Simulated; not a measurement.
Q: SnSe₂ (CdI2 type, P-3m1) is relaxed with DFT-r²SCAN with PAW potentials. What lattice parameters of the conventional cell result?

A: a = 3.841 Å, c = 6.527 Å.

Q: Give the free coordinates with the occupied sites.

A: In one choice of origin and axes:

| atom | site | symmetry | x | y | z |
|---|---|---|---|---|---|
| Sn | 1a | -3m. | 0.0000 | 0.0000 | 0.0000 |
| Se | 2d | 3m. | 0.3333 | 0.6667 | 0.2411 |

Q: Is it a metal or does it have a gap at this level?

A: A gap of 1.00 eV, indirect.

Measured, for comparison: gap (eV) 0.98 [indirect; temperature not stated; as given in Joseph M. Gonzalez, Ivan I. Oleynik, Physical review. B. (2016), arXiv:1609.04381] against 1.00 (no spin–orbit coupling); c (Å) 6.140 [temperature not stated; as given in Joseph M. Gonzalez, Ivan I. Oleynik, Physical review. B. (2016), arXiv:1609.04381] against 6.527. The calculation is for a static lattice.

Symmetry was held in the r²SCAN relaxation. A crystal of weakly bound layers computed without a dispersion correction: the cell and the soft elastic constants depend strongly on that. Scalar-relativistic: spin–orbit coupling is off unless named, which matters more the heavier the elements.

Potentials: the earlier of the program's two PAW sets. The files were generated under PBE; for other functionals the program regenerates the frozen cores, and for LDA and PBEsol the local potential too.
